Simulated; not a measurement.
Problem. In2O3 (corundum, R-3c) is relaxed with PBEsol (plane waves, PAW). What lattice parameters of the conventional cell result?

Solution. a = 5.512 Å, c = 14.537 Å.

Problem. Give the free coordinates with the occupied sites.

Solution. In one choice of origin and axes:

```csv
atom,site,symmetry,x,y,z
In,12c,3.,0.0000,0.0000,0.1425
O,18e,.2,0.2959,0.2959,0.7500
```

Problem. Is it a metal or does it have a gap at this level?

Solution. A gap of 1.11 eV, indirect.

Measured, for comparison: gap (eV) 3.02 [optical gap; temperature not stated; as given in Jiangang He, Cesare Franchini, Journal of Physics Condensed Matter (2017), arXiv:1706.08159] against 1.11. The calculation is for a static lattice.

The workflow started from a Materials Project entry (that database holds measured and hypothetical structures alike); the Crystallography Open Database files this formula in space group No. 167, but the cells were not matched. It is not the phase usual at ambient conditions (space group No. 206). Symmetry was held in the PBEsol relaxation; its stability against distortions is not shown here. Spin–orbit coupling is left out wherever it is not named.

Potentials: the later of the program's two PAW sets.
